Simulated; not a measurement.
With r²SCAN (plane waves, PAW), InSe in the hexagonal phase (P6_3/mmc; In on 4f, Se on 4f) relaxes to a = 4.043 Å, c = 17.433 Å. In has 3 nearest neighbours from 2.65 Å (trigonal pyramidal); Se has 3 nearest neighbours from 2.65 Å (trigonal pyramidal). Against the elements it lies at -0.68 eV/atom, with no fitted shifts.

The Kohn–Sham gap is 0.95 eV (direct). The valence maximum lies at Γ and the conduction minimum at Γ.

Measured, for comparison: gap (eV) 1.17 [temperature not stated; as given in Sangtae Kim, Miso Lee, Changho Hong et al., Scientific Data (2020), doi:10.1038/s41597-020-00723-8] against 0.95 (no spin–orbit coupling). The calculation is for a static lattice.

The cell was relaxed with r²SCAN under the symmetry of its start. A crystal of weakly bound layers computed without a dispersion correction: the cell and the soft elastic constants depend strongly on that. The references are the lowest solids computed at this level, not always the standard phases. Spin–orbit coupling is left out wherever it is not named.

Potentials: the earlier of the program's two PAW sets. The files were generated under PBE; for other functionals the program regenerates the frozen cores, and for LDA and PBEsol the local potential too.
